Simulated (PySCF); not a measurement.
# HBS (hydrogen boron sulfide) at BHLYP/def2-TZVPPD

What is the energy change on altering one bond length of HBS (hydrogen boron sulfide) at BHLYP/def2-TZVPPD? Input form: a Python script.

Program for the calculation: PySCF 2.14.0.

1 further run of the same task is left out (set aside as unsound or not needed).

**The experiment to reproduce.**

NIST CCCBDB quotes, for the gas: dipole moment 1.3 D.

How close the calculation comes is told below.

## Step 1: The molecule

HBS has 3 atoms, charge 0, and is taken as a singlet. As SMILES, `B=S`. The shape is that of a PBE0-D4/def2-TZVP optimisation.

Bond lengths: B1–S2 1.598 Å, B1–H3 1.175 Å. Angles: S2–B1–H3 180.0°.

## Step 2: The energy at BHLYP/def2-TZVPPD

job.py

```python
from pyscf import gto, dft

mol = gto.M(
    atom=[
    ('B', (-0.038660, -0.014560, 0.134750)),
    ('S', (0.399170, 0.147640, -1.393290)),
    ('H', (-0.360510, -0.133080, 1.258530)),
],
    basis='def2-tzvppd',
    spin=0,
    verbose=3,
    max_memory=1860,
)

mf = dft.RKS(mol, xc='bhandhlyp')
mf.grids.level = 5
mf.conv_tol = 1e-10
mf.kernel()
if not mf.converged:
    mf = mf.newton().run(mf.mo_coeff, mf.mo_occ)

etot = mf.e_tot
print('E(%s) = %.9f' % ('BHLYP', etot))
```

On the command line:

```bash
$ OMP_NUM_THREADS=1 python job.py
```

What it wrote:

```text
converged SCF energy = -423.656352442185
E(BHLYP) = -423.656352442
```

Wall time 6.6 s (1 thread of Intel Xeon Platinum 8488C (Sapphire Rapids), shared host); peak memory 0.51 GiB.

## Step 3: The distorted shape at the same level

input.xyz

```xyz
3
BHS
B      0.009618     0.003218    -0.033820
S      0.447448     0.165418    -1.561860
H     -0.360510    -0.133080     1.258530
```

job.py

```python
from pyscf import gto, dft

mol = gto.Mole()
mol.atom = 'input.xyz'
mol.verbose = 3
mol.max_memory = 1860
mol.spin = 0
mol.basis = 'def2-tzvppd'
mol.charge = 0
mol.build()

mf = dft.RKS(mol, xc='bhandhlyp')
mf.conv_tol = 1e-10
mf.grids.level = 5
mf.kernel()
if not mf.converged:
    mf = mf.newton().run(mf.mo_coeff, mf.mo_occ)

etot = mf.e_tot
print('E = %.10f Eh' % etot)
```

On the command line:

```bash
$ OMP_NUM_THREADS=1 python job.py
```

What it wrote:

```text
converged SCF energy = -423.642686815106
E = -423.6426868151 Eh
```

Run time: 6.6 s. Hardware: 1 thread of Intel Xeon Platinum 8488C (Sapphire Rapids), shared host; peak memory 0.51 GiB.

## Step 4: Outcome

Level: BHLYP/def2-TZVPPD.

| quantity | value |
| --- | --- |
| first shape: total energy | -423.65635 Eh |
| first shape: dipole moment | 1.63 D |
| first shape: HOMO energy | -9.46 eV |
| first shape: LUMO energy | -0.28 eV |
| first shape: HOMO–LUMO gap | 9.18 eV |
| distorted shape: total energy | -423.64269 Eh |
| distorted shape: dipole moment | 1.56 D |
| distorted shape: HOMO energy | -9.51 eV |
| distorted shape: LUMO energy | -0.29 eV |
| distorted shape: HOMO–LUMO gap | 9.22 eV |
| energy change with the B1–H3 bond stretched from 1.175 to 1.351 Å | 0.372 eV |

What this shows: With the B1–H3 bond stretched from 1.175 to 1.351 Å the energy rises by 0.37 eV (35.9 kJ/mol). The first shape isn't relaxed at this level, so the change isn't measured from a minimum. The measured dipole moment is 1.30 D (NIST CCCBDB); the computed value is 0.33 D (25 %) too high. Mulliken charges (distorted shape) run from -0.30 on S2 to +0.30 on B1; in a basis this large or diffuse they mean little.
